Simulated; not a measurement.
# CHAlB+ (triplet): one geometry, many settings

Aim: run CHAlB+ (triplet) at one geometry under a spread of methods and options, and see what each costs and gives.

Method: the settings change from run to run; program: unnamed code, Gaussian basis.

21 further runs of the same task are left out: 11 that didn't finish, 10 set aside as unsound or not needed. Runs told in other sessions of the task aren't counted.

## 1. What is computed

The geometry is a PBE0/def2-TZVP stationary point (not a proven minimum) of the parent state, kept for this charge and spin.

4 atoms, charge 1, spin multiplicity 3.

Atoms are counted from 1 here; the program's logs count them from 0.

Bond lengths: Al1–C2 1.877 Å, Al1–B3 2.270 Å, C2–B3 1.412 Å, C2–H4 1.082 Å. Angles: C2–Al1–B3 38.4°, Al1–C2–B3 86.1°, Al1–C2–H4 134.4°, B3–C2–H4 139.6°, Al1–B3–C2 55.6°.

## 2. MP2 on ROHF/cc-pVDZ

The input, in.yaml:

```yaml
crystal:
  periodic: [false, false, false]
  atoms:
    - {symbol: Al, position_ang: [0.000000, 0.016173, 0.919434]}
    - {symbol: C, position_ang: [0.000000, 0.565027, -0.875065]}
    - {symbol: B, position_ang: [0.000000, -0.810360, -1.194541]}
    - {symbol: H, position_ang: [0.000000, 1.525932, -1.372524]}
basis:
  gaussian: {orbitals: cc-pVDZ}
total_charge: 1
magnetization: {spin_polarized: false, initial_magnetization: 2}
correlation: {method: mp2, electrons: outside_noble_gas}
```

The run is started by

```console
dft run in.yaml --threads 1 --pin off --events-out ev --progress --plain --max-ram 2393MiB
```

Output:

```text
Functional definition: HF
  name "HF"
  cite "Fock, Z. Phys. 61, 126 (1930) doi:10.1007/BF01340294"
  parent pbe
  exchange = exact_x
  correlation = 0
491 factors; integrals over basis functions are off by at most 1.3e-3 eV
mean field evaluation 1: about -8282.1084 eV, gradient 4.6e1 eV
mean field evaluation 2: about -8282.2383 eV, gradient 4.5e1 eV
mean field evaluation 4: about -8289.3863 eV, gradient 5.4e0 eV
mean field evaluation 8: about -8289.7216 eV, gradient 7.0e-1 eV
mean field evaluation 16: about -8289.7322 eV, gradient 1.8e-6 eV
mean field evaluation 32: about -8279.2191 eV, gradient 4.6e1 eV
mean field evaluation 64: about -8289.2760 eV, gradient 6.7e0 eV
mean field -8289.73221292 eV, -304.6420398427 hartree, gradient 1.8e-6 eV, S^2 2.000000; 5 other end points of the search recorded, 0 dependent functions left out
mean field evaluation 96: about -8289.8357 eV, gradient 1.0e0 eV
mean field evaluation 128: about -8288.4355 eV, gradient 2.4e-1 eV
mean field evaluation 160: about -8285.0225 eV, gradient 3.0e0 eV
7 core orbitals not correlated: weight in the atoms' cores, before any rotation towards them, 1.000 or more for the frozen orbitals, at most 0.000 for the correlated occupied ones
reference -8289.73221292 eV, -304.6420398427 hartree; 6, 4 occupied and 38, 40 virtual orbitals, 491 factors
second order -5.71214329 eV of doubles, -0.04855558 eV of singles
Total energy: -8295.49291179 eV, -304.8537416212 hartree
```

Wall time 2.4 s (1 thread of Intel Xeon at 2.60GHz, shared host).

## 3. CCSD(T) on UHF/6-31G*

Changes to in.yaml since step 2:

```diff
@@ -8,5 +8,5 @@
 basis:
-  gaussian: {orbitals: cc-pVDZ}
+  gaussian: {orbitals: "6-31G*"}
 total_charge: 1
-magnetization: {spin_polarized: false, initial_magnetization: 2}
-correlation: {method: mp2, electrons: outside_noble_gas}
+magnetization: {spin_polarized: true, initial_magnetization: 2}
+correlation: {method: ccsd_t, electrons: valence, diis_vectors: 4}
```

Launched as before.

Output:

```text
Functional definition: HF
  name "HF"
  cite "Fock, Z. Phys. 61, 126 (1930) doi:10.1007/BF01340294"
  parent pbe
  exchange = exact_x
  correlation = 0
480 factors; integrals over basis functions are off by at most 9.6e-4 eV
mean field evaluation 1: about -8281.8347 eV, gradient 3.6e1 eV
mean field evaluation 2: about -8281.8860 eV, gradient 3.5e1 eV
mean field evaluation 4: about -8289.0682 eV, gradient 3.4e0 eV
mean field evaluation 8: about -8289.3246 eV, gradient 4.7e-1 eV
mean field evaluation 16: about -8289.3468 eV, gradient 2.0e-6 eV
mean field evaluation 32: about -8288.4778 eV, gradient 1.7e0 eV
mean field evaluation 64: about -8287.9838 eV, gradient 2.1e-6 eV
mean field evaluation 96: about -8287.9734 eV, gradient 3.4e-1 eV
mean field evaluation 128: about -8285.9870 eV, gradient 6.0e0 eV
mean field evaluation 160: about -8287.9347 eV, gradient 6.3e0 eV
mean field evaluation 192: about -8287.9452 eV, gradient 6.7e-1 eV
mean field evaluation 224: about -8287.7844 eV, gradient 8.4e-2 eV
mean field evaluation 256: about -8283.9454 eV, gradient 5.8e0 eV
mean field evaluation 288: about -8288.6346 eV, gradient 5.6e-2 eV
mean field evaluation 320: about -8287.0578 eV, gradient 5.6e-4 eV
mean field evaluation 352: about -8285.8033 eV, gradient 1.2e-1 eV
mean field evaluation 384: about -8280.8874 eV, gradient 2.0e1 eV
mean field evaluation 416: about -8288.4514 eV, gradient 1.3e-3 eV
mean field evaluation 448: about -8287.9314 eV, gradient 4.7e-2 eV
mean field evaluation 480: about -8286.8243 eV, gradient 9.2e-1 eV
mean field evaluation 512: about -8286.2872 eV, gradient 2.0e0 eV
mean field evaluation 544: about -8287.3313 eV, gradient 2.4e-1 eV
mean field evaluation 576: about -8287.9583 eV, gradient 1.0e0 eV
mean field evaluation 608: about -8287.1925 eV, gradient 5.0e0 eV
mean field evaluation 640: about -8284.2681 eV, gradient 6.5e-1 eV
mean field evaluation 672: about -8286.4363 eV, gradient 2.7e0 eV
mean field evaluation 704: about -8288.6348 eV, gradient 9.0e-4 eV
mean field -8289.34684133 eV, -304.6278776978 hartree, gradient 2.0e-6 eV, S^2 2.060313; 17 other end points of the search recorded, 0 dependent functions left out
determinant -8289.34684133 eV, -304.6278776978 hartree, with singles and doubles -8295.50657971 eV, -304.8542439081 hartree
determinant -8288.63484323 eV, -304.6017122501 hartree, with singles and doubles -8294.49127440 eV, -304.8169321263 hartree
determinant -8288.60814590 eV, -304.6007311415 hartree, with singles and doubles -8294.53563987 eV, -304.8185625270 hartree
determinant -8288.45140162 eV, -304.5949708954 hartree, with singles and doubles -8294.58657948 eV, -304.8204345231 hartree
determinant -8287.98384061 eV, -304.5777883453 hartree, with singles and doubles -8293.47142196 eV, -304.7794532403 hartree
determinant -8287.96187832 eV, -304.5769812460 hartree, with singles and doubles -8293.30018520 eV, -304.7731604055 hartree
determinant -8287.93155360 eV, -304.5758668332 hartree, with singles and doubles -8294.26207704 eV, -304.8085092783 hartree
determinant -8287.78484340 eV, -304.5704753326 hartree, with singles and doubles -8292.97352753 eV, -304.7611559572 hartree
determinant -8287.33382072 eV, -304.5539005549 hartree, with singles and doubles -8293.11231198 eV, -304.7662561920 hartree
determinant -8287.05778469 eV, -304.5437564177 hartree, with singles and doubles -8293.21915046 eV, -304.7701824335 hartree
determinant -8286.94136115 eV, -304.5394779315 hartree, with singles and doubles -8292.86192868 eV, -304.7570547752 hartree
7 core orbitals not correlated: weight in the atoms' cores, before any rotation towards them, 1.000 or more for the frozen orbitals, at most 0.000 for the correlated occupied ones
reference -8289.34684133 eV, -304.6278776978 hartree; 6, 4 occupied and 38, 40 virtual orbitals, 480 factors
second order -5.56952774 eV of doubles, -0.00000000 eV of singles
cycle   1  -6.16027046 eV  change   -5.3e-4 eV  update   2.2e-3
cycle   2  -6.16119888 eV  change   -9.3e-4 eV  update   1.7e-3
cycle   3  -6.16094946 eV  change    2.5e-4 eV  update   8.4e-4
cycle   4  -6.16121688 eV  change   -2.7e-4 eV  update   4.8e-4
cycle   5  -6.16208193 eV  change   -8.7e-4 eV  update   1.8e-4
cycle   6  -6.16209176 eV  change   -9.8e-6 eV  update   1.0e-4
cycle   7  -6.16213246 eV  change   -4.1e-5 eV  update   6.4e-5
cycle   8  -6.16199221 eV  change    1.4e-4 eV  update   3.2e-5
cycle   9  -6.16198834 eV  change    3.9e-6 eV  update   1.1e-5
perturbative correction -0.34226349 eV, -0.0125779512 hartree
Total energy: -8295.85109316 eV, -304.8669045436 hartree
```

Run time: 10 s. Hardware: 1 thread of Intel Xeon at 2.60GHz, shared host.

From the report: ⟨S²⟩ of the determinant 2.060 (pure triplet: 2.00); correlation -6.5043 eV; T1 0.033; largest double amplitude 0.09.

## 4. CCSD on UHF/6-31G

Changes to in.yaml since step 3:

```diff
@@ -8,5 +8,7 @@
 basis:
-  gaussian: {orbitals: "6-31G*"}
+  gaussian: {orbitals: 6-31G}
 total_charge: 1
 magnetization: {spin_polarized: true, initial_magnetization: 2}
-correlation: {method: ccsd_t, electrons: valence, diis_vectors: 4}
+correlation: {method: ccsd, electrons: valence}
+accuracy: high
+scf: {lower_state_search: light}
```

Launched as before.

Output:

```text
Functional definition: HF
  name "HF"
  cite "Fock, Z. Phys. 61, 126 (1930) doi:10.1007/BF01340294"
  parent pbe
  exchange = exact_x
  correlation = 0
801 factors; integrals over basis functions are off by at most 3.3e-9 eV
mean field evaluation 1: about -8280.7948 eV, gradient 3.5e1 eV
mean field evaluation 2: about -8280.8010 eV, gradient 3.5e1 eV
mean field evaluation 4: about -8288.0945 eV, gradient 3.2e0 eV
mean field evaluation 8: about -8288.3492 eV, gradient 3.4e-1 eV
mean field evaluation 16: about -8288.3634 eV, gradient 1.2e-7 eV
mean field evaluation 32: about -8287.5642 eV, gradient 4.9e-2 eV
mean field evaluation 64: about -8287.5642 eV, gradient 4.9e-2 eV
mean field evaluation 96: about -8287.5149 eV, gradient 1.2e0 eV
mean field evaluation 128: about -8287.5629 eV, gradient 2.3e-3 eV
mean field evaluation 160: about -8286.6592 eV, gradient 7.7e-1 eV
mean field evaluation 192: about -8287.5888 eV, gradient 4.2e-2 eV
mean field evaluation 224: about -8283.3497 eV, gradient 3.4e-1 eV
mean field evaluation 256: about -8287.4587 eV, gradient 5.6e-1 eV
mean field evaluation 288: about -8286.4501 eV, gradient 2.4e0 eV
mean field evaluation 320: about -8286.1417 eV, gradient 4.4e0 eV
mean field evaluation 352: about -8285.7779 eV, gradient 3.0e0 eV
mean field evaluation 384: about -8283.3885 eV, gradient 6.0e-1 eV
mean field evaluation 416: about -8284.4322 eV, gradient 1.0e-1 eV
mean field evaluation 448: about -8282.7730 eV, gradient 5.0e-2 eV
mean field evaluation 480: about -8281.0890 eV, gradient 9.3e-1 eV
mean field evaluation 512: about -8281.1673 eV, gradient 1.0e1 eV
mean field evaluation 544: about -8280.4854 eV, gradient 7.4e0 eV
mean field evaluation 576: about -8281.0576 eV, gradient 2.7e-1 eV
mean field evaluation 608: about -8288.3634 eV, gradient 1.2e-2 eV
mean field evaluation 640: about -8283.1503 eV, gradient 1.8e1 eV
mean field evaluation 672: about -8286.6801 eV, gradient 2.6e-2 eV
mean field evaluation 704: about -8286.6802 eV, gradient 3.4e-3 eV
mean field evaluation 736: about -8286.9198 eV, gradient 3.6e-2 eV
mean field -8288.36339407 eV, -304.5917366776 hartree, gradient 1.9e-8 eV, S^2 2.077832; 13 other end points of the search recorded, 0 dependent functions left out
determinant -8288.36339407 eV, -304.5917366776 hartree, with singles and doubles -8292.77670233 eV, -304.7539227648 hartree
determinant -8287.58902726 eV, -304.5632792222 hartree, with singles and doubles -8291.73929257 eV, -304.7157986594 hartree
determinant -8287.56294461 eV, -304.5623207024 hartree, with singles and doubles -8291.78592621 eV, -304.7175124137 hartree
determinant -8287.46189972 eV, -304.5586073714 hartree, with singles and doubles -8291.81710643 eV, -304.7186582659 hartree
determinant -8286.92485343 eV, -304.5388712841 hartree, with singles and doubles -8291.29729068 eV, -304.6995553893 hartree
determinant -8286.83475962 eV, -304.5355603975 hartree, with singles and doubles -8290.42330953 eV, -304.6674371746 hartree
determinant -8286.68016813 eV, -304.5298792652 hartree, with singles and doubles -8290.17107689 eV, -304.6581677961 hartree
determinant -8286.00242805 eV, -304.5049727765 hartree, with singles and doubles -8290.44046668 eV, -304.6680676880 hartree
determinant -8284.93022847 eV, -304.4655701690 hartree, with singles and doubles -8288.46232806 eV, -304.5953724346 hartree
7 core orbitals not correlated: weight in the atoms' cores, before any rotation towards them, 1.000 or more for the frozen orbitals, at most 0.000 for the correlated occupied ones
reference -8288.36339407 eV, -304.5917366776 hartree; 6, 4 occupied and 20, 22 virtual orbitals, 801 factors
second order -3.81521907 eV of doubles, -0.00000000 eV of singles
cycle   1  -4.41340943 eV  change   -1.0e-4 eV  update   2.3e-3
cycle   2  -4.41404414 eV  change   -6.3e-4 eV  update   1.7e-3
cycle   3  -4.41411015 eV  change   -6.6e-5 eV  update   7.4e-4
cycle   4  -4.41464031 eV  change   -5.3e-4 eV  update   3.9e-4
cycle   5  -4.41538121 eV  change   -7.4e-4 eV  update   1.4e-4
cycle   6  -4.41548058 eV  change   -9.9e-5 eV  update   6.5e-5
cycle   7  -4.41545068 eV  change    3.0e-5 eV  update   4.0e-5
cycle   8  -4.41542993 eV  change    2.1e-5 eV  update   1.7e-5
cycle   9  -4.41541991 eV  change    1.0e-5 eV  update   8.2e-6
cycle  10  -4.41541932 eV  change    5.9e-7 eV  update   3.6e-6
cycle  11  -4.41541677 eV  change    2.6e-6 eV  update   1.6e-6
cycle  12  -4.41541566 eV  change    1.1e-6 eV  update   6.0e-7
cycle  13  -4.41541554 eV  change    1.2e-7 eV  update   2.2e-7
cycle  14  -4.41541555 eV  change   -6.8e-9 eV  update   1.2e-7
cycle  15  -4.41541559 eV  change   -4.2e-8 eV  update   6.8e-8
cycle  16  -4.41541561 eV  change   -2.0e-8 eV  update   4.4e-8
cycle  17  -4.41541562 eV  change   -1.1e-8 eV  update   2.9e-8
cycle  18  -4.41541510 eV  change    5.2e-7 eV  update   1.6e-7
cycle  19  -4.41541501 eV  change    8.7e-8 eV  update   7.5e-8
cycle  20  -4.41541491 eV  change    1.0e-7 eV  update   3.8e-8
cycle  21  -4.41541488 eV  change    2.6e-8 eV  update   1.7e-8
cycle  22  -4.41541487 eV  change    1.0e-8 eV  update   8.1e-9
cycle  23  -4.41541487 eV  change    5.0e-9 eV  update   4.4e-9
cycle  24  -4.41541487 eV  change   6.4e-10 eV  update   2.2e-9
cycle  25  -4.41541487 eV  change    1.7e-9 eV  update   1.1e-9
cycle  26  -4.41541487 eV  change  -9.2e-11 eV  update  5.3e-10
Total energy: -8292.77880894 eV, -304.7540001810 hartree
```

Wall time 6 s (1 thread of Intel Xeon at 2.60GHz, shared host).

From the report: ⟨S²⟩ of the determinant 2.078 (pure triplet: 2.00); correlation -4.4154 eV; T1 0.036; largest double amplitude 0.10.

## 5. CCSD(T)/def2-mTZVP

Changes to in.yaml since step 4:

```diff
@@ -8,7 +8,7 @@
 basis:
-  gaussian: {orbitals: 6-31G}
+  gaussian: {orbitals: def2-mTZVP}
 total_charge: 1
 magnetization: {spin_polarized: true, initial_magnetization: 2}
-correlation: {method: ccsd, electrons: valence}
-accuracy: high
-scf: {lower_state_search: light}
+hamiltonian: {xc: {name: PBE0}}
+correlation: {method: ccsd_t, electrons: outside_noble_gas}
+scf: {lower_state_search: full}
```

Launched as before.

Output:

```text
Functional definition: PBE0
  name "PBE0"
  cite "Adamo & Barone, J. Chem. Phys. 110, 6158 (1999) doi:10.1063/1.478522"
  cite "Perdew, Burke & Ernzerhof, Phys. Rev. Lett. 77, 3865 (1996) doi:10.1103/PhysRevLett.77.3865"
  parent pbe
  parameter a = 0.25
  parameter kappa = 0.804
  parameter beta = 0.06672455060314922
  exchange = (1 - a)*pbe_x(kappa = kappa, mu = beta*pi^2/3) + a*exact_x
  correlation = pbe_c(beta = beta)
577 factors; integrals over basis functions are off by at most 1.3e-3 eV
mean field evaluation 1: about -8283.0380 eV, gradient 6.7e1 eV
mean field evaluation 2: about -8283.0789 eV, gradient 6.7e1 eV
mean field evaluation 4: about -8299.4125 eV, gradient 2.6e1 eV
mean field evaluation 8: about -8308.6897 eV, gradient 4.6e-1 eV
mean field evaluation 16: about -8308.6962 eV, gradient 2.5e-3 eV
mean field evaluation 32: about -8308.5072 eV, gradient 1.1e0 eV
mean field evaluation 64: about -8251.9108 eV, gradient 1.0e2 eV
mean field evaluation 96: about -8289.8114 eV, gradient 4.0e1 eV
mean field evaluation 128: about -8308.5356 eV, gradient 3.9e0 eV
mean field evaluation 160: about -8307.7064 eV, gradient 2.5e-1 eV
mean field -8308.69623981 eV, -305.3389549765 hartree, gradient 6.7e-6 eV, S^2 2.013076; 6 other end points of the search recorded, 0 dependent functions left out
7 core orbitals not correlated: weight in the atoms' cores, before any rotation towards them, 1.000 or more for the frozen orbitals, at most 0.000 for the correlated occupied ones
reference -8289.70812031 eV, -304.6411544553 hartree; 6, 4 occupied and 50, 52 virtual orbitals, 577 factors
second order -6.15762325 eV of doubles, -0.22110506 eV of singles
cycle   1  -6.23396658 eV  change    1.4e-1 eV  update   8.2e-2
cycle   2  -6.46513344 eV  change   -2.3e-1 eV  update   2.8e-2
cycle   3  -6.53045543 eV  change   -6.5e-2 eV  update   1.5e-2
cycle   4  -6.53306695 eV  change   -2.6e-3 eV  update   6.5e-3
cycle   5  -6.53658425 eV  change   -3.5e-3 eV  update   3.8e-3
cycle   6  -6.53696212 eV  change   -3.8e-4 eV  update   1.6e-3
cycle   7  -6.53748480 eV  change   -5.2e-4 eV  update   6.0e-4
cycle   8  -6.53760176 eV  change   -1.2e-4 eV  update   2.5e-4
cycle   9  -6.53751966 eV  change    8.2e-5 eV  update   1.2e-4
cycle  10  -6.53752883 eV  change   -9.2e-6 eV  update   5.5e-5
cycle  11  -6.53754210 eV  change   -1.3e-5 eV  update   2.6e-5
cycle  12  -6.53753574 eV  change    6.4e-6 eV  update   1.3e-5
cycle  13  -6.53754017 eV  change   -4.4e-6 eV  update   7.0e-6
perturbative correction -0.39988159 eV, -0.0146953773 hartree
Total energy: -8296.64554207 eV, -304.8961000027 hartree
```

It took 8.5 s on 1 thread of Intel Xeon at 2.60GHz, shared host.

From the report: ⟨S²⟩ of the determinant 2.013 (pure triplet: 2.00); correlation -6.9374 eV; T1 0.013; largest double amplitude 0.07. The orbitals are Kohn-Sham ones, so correlation energy and T1 don't compare with those on Hartree-Fock orbitals.

## 6. CISD/cc-pVDZ

The input, in.yaml:

```yaml
crystal:
  periodic: [false, false, false]
  atoms:
    - {symbol: Al, position_ang: [0.000000, 0.016173, 0.919434]}
    - {symbol: C, position_ang: [0.000000, 0.565027, -0.875065]}
    - {symbol: B, position_ang: [0.000000, -0.810360, -1.194541]}
    - {symbol: H, position_ang: [0.000000, 1.525932, -1.372524]}
basis:
  gaussian: {orbitals: cc-pVDZ}
total_charge: 1
magnetization: {spin_polarized: false, initial_magnetization: 2}
correlation: {active_space: {ras: {orbitals: [11, 2, 38], electrons: 24, max_holes: 2, max_particles: 2}, fixed_orbitals: true}}
output: {forces: true}
```

Launched as before.

Output:

```text
Functional definition: HF
  name "HF"
  cite "Fock, Z. Phys. 61, 126 (1930) doi:10.1007/BF01340294"
  parent pbe
  exchange = exact_x
  correlation = 0
491 factors; integrals over basis functions are off by at most 1.3e-3 eV
mean field evaluation 1: about -8282.1084 eV, gradient 4.6e1 eV
mean field evaluation 2: about -8282.2383 eV, gradient 4.5e1 eV
mean field evaluation 4: about -8289.3863 eV, gradient 5.4e0 eV
mean field evaluation 8: about -8289.7216 eV, gradient 7.0e-1 eV
mean field evaluation 16: about -8289.7322 eV, gradient 1.8e-6 eV
mean field evaluation 32: about -8279.2191 eV, gradient 4.6e1 eV
mean field evaluation 64: about -8289.2760 eV, gradient 6.7e0 eV
mean field -8289.73221292 eV, -304.6420398427 hartree, gradient 1.8e-6 eV, S^2 2.000000; 5 other end points of the search recorded, 0 dependent functions left out
reference -8289.73221292 eV, -304.6420398427 hartree; 13, 11 occupied and 38, 40 virtual orbitals, 491 factors
state -8295.80538435 eV, -304.8652247759 hartree
the calculation of the forces begins
Total energy: -8295.80538435 eV, -304.8652247759 hartree
Atom 0 at     0.000000     0.016173     0.919434 Å, force     0.000000     0.450432     1.674797 eV/Å
Atom 1 at     0.000000     0.565027    -0.875065 Å, force    -0.000000    -2.011470    -1.116159 eV/Å
Atom 2 at     0.000000    -0.810360    -1.194541 Å, force    -0.000000     1.052893    -0.717016 eV/Å
Atom 3 at     0.000000     1.525932    -1.372524 Å, force    -0.000000     0.508146     0.158379 eV/Å
Dipole moment:     0.000000    -0.106648     0.391572 e Å
```

It took 58 s on 1 thread of Intel Xeon at 2.60GHz, shared host; peak memory 0.39 GiB.

From the report: 771,391 determinants.

## 7. All runs side by side

Where basis and cores are those of an earlier UCCSDT(Q)/cc-pVDZ run (-8296.4718 eV), and the records show the same count of frozen orbitals and kind of state, the miss against it is given; a blank cell means that this couldn't be shown.

```tsv
level	correlated	functions	energy (eV)	from UCCSDT(Q) (meV)	time
MP2 on ROHF/cc-pVDZ	outside noble gas	51	-8295.4929	978.9	2.4 s
CCSD(T) on UHF/6-31G*	valence	51	-8295.8511		10 s
CCSD on UHF/6-31G	valence	33	-8292.7788		6 s
CCSD(T)/def2-mTZVP (on PBE0 orbitals)	outside noble gas	63	-8296.6455		8.5 s
CISD/cc-pVDZ	all	51	-8295.8054		58 s
```

## 8. What came out

| quantity | value |
| --- | --- |
| runs | 5 |
| quickest | MP2 on ROHF/cc-pVDZ, 2.4 s |
| slowest | CISD/cc-pVDZ, 58 s |

Total energies in different bases, with other cores or another treatment of relativity can't be set against each other. CISD/cc-pVDZ took 25 times as long as MP2 on ROHF/cc-pVDZ; the jobs differ in more than the method.
